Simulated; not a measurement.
Chalcopyrite AgGaS₂ was calculated with r²SCAN+SOC (PAW).

Run with plane-wave cutoff 560 eV, 8×8×8 k mesh, Fermi–Dirac smearing 0.01 eV, PAW data made under PBE.

Cell (measured lattice):

```cif
data_Ag4Ga4S8
_chemical_formula_sum 'Ga4 Ag4 S8'
_space_group_name_H-M_alt 'I-42d'
_space_group_IT_number 122
_space_group_name_Hall 'I -4 2bw'
_cell_length_a 5.75740
_cell_length_b 5.75740
_cell_length_c 10.30400
_cell_angle_alpha 90.000
_cell_angle_beta 90.000
_cell_angle_gamma 90.000
loop_
_atom_site_label
_atom_site_type_symbol
_atom_site_symmetry_multiplicity
_atom_site_Wyckoff_symbol
_atom_site_fract_x
_atom_site_fract_y
_atom_site_fract_z
_atom_site_occupancy
Ga1 Ga 4 b 0.00000 0.00000 0.50000 1
Ag1 Ag 4 a 0.00000 0.00000 0.00000 1
S1 S 8 d 0.28317 0.25000 0.12500 1
```
(The calculation used a cell of 8 atoms; values per cell refer to that cell.)

Problem. Predict the band gap.

Solution. 
band gap: 1.47 eV (direct)

Measured, for comparison: band gap 2.73 eV (temperature not stated, not corrected to a static lattice, direct or pseudo-direct at Γ; as tabulated in Ghosh et al. (2024), arXiv:2401.16805). Computed (rounded) less measured: band gap -1.26 eV.

Note: cell and atoms aren't relaxed at this level (largest force component 0.33 eV/Å).

Computed values are for the static lattice.

The program is a first-principles code.
